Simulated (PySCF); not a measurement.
# F2 (fluorine): B3LYP/cc-pVTZ

What is the vertical ionisation energy of F2 (fluorine) at B3LYP/cc-pVTZ? The job is set up through a Python script.

The results are computed with PySCF 2.14.0.

1 further run of the same task is left out (set aside as unsound or not needed). Runs told in other sessions of the task aren't counted.

**The experiment to reproduce.**

NIST CCCBDB; in doubt, as an older value, an estimate or one at odds with other calculations quotes, for the gas: vertical ionisation energy 15.7 eV.

How close the calculation comes is told below.

## 1. The molecule

F2 has 2 atoms, charge 0, and is taken as a singlet. SMILES: `FF`. Geometry: relaxed at PBE0-D4/def2-TZVP.

Bond lengths: F1–F2 1.376 Å.

## 2. A single-point energy at B3LYP/cc-pVTZ

Input file input.py:

```python
from pyscf import gto, dft

mol = gto.M(
    atom='''
F     -1.103411     0.401378    -0.557469
F      1.103411    -0.401378     0.557469
''',
    basis='cc-pvtz',
    unit='bohr',
    verbose=3,
    max_memory=1860,
    spin=0,
)

ks = dft.RKS(mol)
ks.xc = 'b3lyp'
ks.conv_tol = 1e-10
ks.grids.level = 5
ks.kernel()
if not ks.converged:
    ks = ks.newton().run(ks.mo_coeff, ks.mo_occ)

etot = ks.e_tot
print('Final energy', etot)
```

On the command line:

```sh
$ OMP_NUM_THREADS=1 python input.py
```

The log of the run:

```text
<dir> SyntaxWarning: invalid escape sequence '\W'
  S = {(paw_set(r)[0], bool(re.search(r"spin_orbit\W+true|paw_fr", str((r.get("files") or {}).get("input") or "")) or re.search("(?i)spin.orbit\W+(value\W+)?(true|yes)|value\W+spin-orbit", json.dumps(r.get("inputs"), default=str)))) for r in records}
converged SCF energy = -199.586045849916
Final energy -199.5860458499156
```

It took 2.9 s on 1 thread of Arm Neoverse V1, shared host; peak memory 0.28 GiB.

## 3. The doublet cation

Input file calc.py:

```python
from pyscf import gto, dft

mol = gto.M(
    atom='F -0.583900 0.212400 -0.295000; F 0.583900 -0.212400 0.295000',
    verbose=3,
    basis='cc-pvtz',
    charge=1,
    spin=1,
    max_memory=1860,
)

ks = dft.UKS(mol)
ks.xc = 'b3lyp'
ks.conv_tol = 1e-10
ks.grids.level = 5
ks.kernel()
if not ks.converged:
    ks = ks.newton().run(ks.mo_coeff, ks.mo_occ)

e_tot = ks.e_tot
print('E = %.10f Eh' % e_tot)
```

On the command line:

```sh
$ OMP_NUM_THREADS=1 python calc.py
```

The log of the run:

```text
<dir> SyntaxWarning: invalid escape sequence '\W'
  S = {(paw_set(r)[0], bool(re.search(r"spin_orbit\W+true|paw_fr", str((r.get("files") or {}).get("input") or "")) or re.search("(?i)spin.orbit\W+(value\W+)?(true|yes)|value\W+spin-orbit", json.dumps(r.get("inputs"), default=str)))) for r in records}

WARN: HOMO -0.403190476574656 >= LUMO -0.403190476574658

converged SCF energy = -199.008352638003  <S^2> = 0.7530026  2S+1 = 2.0030004
E = -199.0083526380 Eh
```

Run time: 5.1 s. Hardware: 1 thread of Arm Neoverse V1, shared host; peak memory 0.29 GiB.

## 4. What came out

At B3LYP/cc-pVTZ:

```
                                          quantity          value
                          singlet F2: total energy  -199.58605 Eh
                         singlet F2: dipole moment         0.00 D
                           singlet F2: HOMO energy      -11.12 eV
                           singlet F2: LUMO energy       -3.53 eV
                         singlet F2: HOMO–LUMO gap        7.59 eV
                      doublet cation: total energy  -199.00835 Eh
doublet cation: HOMO energy (highest over α and β)      -23.95 eV
 doublet cation: LUMO energy (lowest over α and β)      -20.36 eV
                              doublet cation: ⟨S²⟩          0.753
vertical ionisation energy (to the doublet cation)      15.720 eV
```

What this shows: The vertical ionisation energy comes to 15.72 eV (363 kcal/mol). The negative HOMO energy of the first species, 11.12 eV, lies 4.60 eV below that difference. The measured vertical value is 15.70 eV (NIST CCCBDB; in doubt, as an older value, an estimate or one at odds with other calculations): this level is 0.02 eV (0.1 %) too high.
